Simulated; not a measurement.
System: rock-salt CaTe. Method: r²SCAN0 (PAW).

Numerical settings: plane-wave cutoff 520 eV, 8×8×8 k mesh, Fermi–Dirac smearing 0.01 eV, scalar-relativistic PAW data made under PBE.

A third-order Birch–Murnaghan fit to the energies gives V0 = 32.395 Å³/atom, B0 = 40.9 GPa, B′ = 4.1.

```json
[
 {"V (Å³/atom)": "30.771", "P (GPa)": "?"},
 {"V (Å³/atom)": "31.298", "P (GPa)": "?"},
 {"V (Å³/atom)": "32.391", "P (GPa)": "0.004"},
 {"V (Å³/atom)": "33.201", "P (GPa)": "-0.957"},
 {"V (Å³/atom)": "34.010", "P (GPa)": "?"}
]
```

Estimate the withheld pressures from this fit; the answers are the runs' own values.


- 30.771, P (GPa): 2.337
- 31.298, P (GPa): 1.512
- 34.010, P (GPa): -1.804

The formula P = (3/2) B0 (x^(7/3) − x^(5/3)) [1 + (3/4)(B′ − 4)(x^(2/3) − 1)] with x = V0/V meets the computed pressures within 0.01 GPa when these rounded values are put in.

Measured, for comparison: bulk modulus 41.8 GPa (temperature not stated, no zero-point or thermal correction; as tabulated in Roshan et al. (2021), arXiv:2110.13857); equilibrium volume per atom 31.98 Å³/atom (room temperature, no zero-point or thermal correction; as tabulated in Lucero et al. (2012), arXiv:1111.4515). Computed (rounded) less measured: bulk modulus -2 %, equilibrium volume per atom +1.3 %.

Spin–orbit coupling is not included.

Static lattice: no zero-point or thermal effects.

The result took very roughly 26 core-minutes.
